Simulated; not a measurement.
A calculation on rutile CrO₂ returned lattice constant a 4.392 Å, lattice parameter c 2.888 Å, equilibrium volume per atom 9.28 Å³/atom, bulk modulus 256 GPa, cohesive energy 5.81 eV/atom, local magnetic moment on each Cr atom 1.70 μB (not the total per formula unit, which also counts the spin outside the Cr sites).

For reference: lattice constant a 4.419 Å (measured, room temperature, no zero-point or thermal correction; as tabulated in Hiroi (2015), arXiv:1503.02262); lattice parameter c 2.915 Å (measured, room temperature, not corrected to a static lattice; as tabulated in Hiroi (2015), arXiv:1503.02262); bulk modulus 242 ± 2 GPa (measured, temperature not stated, no zero-point or thermal correction, equation of state from high-pressure X-ray diffraction; as tabulated in Datta et al. (2023), arXiv:2307.04584).

Which level of theory produced these numbers?
A) PBEsol
B) LDA
C) r²SCAN+rVV10
D) rVV10

A, PBEsol

The others give: rVV10 4.453 Å, 2.942 Å, 9.72 Å³/atom, 234 GPa, 5.61 eV/atom, 1.73 μB; LDA 4.353 Å, 2.856 Å, 9.02 Å³/atom, 280 GPa, 6.60 eV/atom, 1.64 μB; r²SCAN+rVV10 4.392 Å, 2.908 Å, 9.35 Å³/atom, 260 GPa, 5.39 eV/atom, 1.82 μB.

Unless a cell is named, each level is at its own relaxed cell (LDA 9.02, PBEsol 9.28, r²SCAN+rVV10 9.35, rVV10 9.72 Å³/atom).

Spin-polarised runs: rVV10 (parallel moments), LDA (parallel moments), r²SCAN+rVV10 (parallel moments), PBEsol (parallel moments).

The program's density-functional and Hartree–Fock values are scalar-relativistic unless marked +SOC, with PAW data made under PBE.
